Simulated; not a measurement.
BaTe (rock salt): measured values beside static-lattice DFT from the program (plane waves, PAW), each functional on its own relaxed cell.

Basis and source of the measured values:
- a, V: room temperature; as given in M J Lucero, T M Henderson, G E Scuseria, Journal of Physics Condensed Matter (2012), arXiv:1111.4515
- gap: optical gap; below room temperature; 113 K; as given in M J Lucero, T M Henderson, G E Scuseria, Journal of Physics Condensed Matter (2012), arXiv:1111.4515

```
quantity     measured  PBEsol
-----------  --------  ------
a (Å)           7.007       …
V (Å³/atom)     43.00       …
gap (eV)         3.08       …
```

Question: What belongs in the gaps?

Answer: 
- a (Å), PBEsol: 6.942
- V (Å³/atom), PBEsol: 41.81
- gap (eV), PBEsol: 1.46

Where the basis is not the static lattice, differences also hold thermal and zero-point effects, which the calculations leave out.

The cell was relaxed under the symmetry of its start. Scalar-relativistic: spin–orbit coupling is off unless named, which matters more the heavier the elements.

Potentials: the later of the program's two PAW sets.

The program is a plane-wave DFT code.
